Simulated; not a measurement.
**Hf₂Au, first-principles data**

Hf₂Au:
Space group I4/mmm (No. 139); a = 3.2097 Å, b = 3.2097 Å, c = 11.5500 Å, α = 90.00°, β = 90.00°, γ = 90.00°

| atom | site | symmetry | x | y | z |
|---|---|---|---|---|---|
| Hf | 4e | 4mm | 0.0000 | 0.0000 | 0.3380 |
| Au | 2a | 4/mmm | 0.0000 | 0.0000 | 0.0000 |
(The calculation used a cell of 3 atoms; values per cell refer to that cell.)

Space group I4/mmm (No. 139), MoSi2 or CaC2 type; conventional cell a = b = 3.210 Å, c = 11.550 Å, α = β = γ = 90.00°.

Method: plane-wave PAW PBEsol. Structure relaxed to zero pressure with the same functional. Other levels are named where they apply.

**Cell and energy**

| Property | Result |
|---|---|
| Volume per atom | 19.83 Å³ |
| Density | 15.46 g/cm³ |
| Formation energy from the elements (no fitted shifts) | -0.45 eV/atom |

**Electronic structure**

| Quantity | Value |
|---|---|
| Electronic character | metallic (no gap) |
| Density of states at the Fermi level | 0.39 states/eV per atom (mean over ±0.08 eV) |

**Mechanics**

| Property | Result |
|---|---|
| Bulk modulus (Birch–Murnaghan fit) | 145 GPa |
| Pressure derivative B′ | 4.2 |

Measured values beside these (the calculation is for a static lattice, so differences also hold thermal and zero-point effects unless the basis says static lattice):

```tsv
quantity	measured	PBEsol	basis and source
ΔH_f (eV/atom)	-0.42	-0.45	room temperature; 298 K; as given in Amanda Wang, Ryan Kingsbury, Matthew McDermott et al., Scientific Reports (2021), doi:10.1038/s41598-021-94550-5
```

The workflow started from an entry of the Crystallography Open Database (COD). Its standing as an ambient phase is unchecked. The cell was relaxed with PBEsol under the symmetry of its start; its stability against distortions is not shown here. No spin polarisation was allowed. Axis ratios of metals converge slowly with the k-mesh, so a and c are less sure than the volume. The references are the lowest solids computed at this level, not always the standard phases. Scalar-relativistic: spin–orbit coupling is off unless named, which matters more the heavier the elements.

Potentials: the later of the program's two PAW sets.
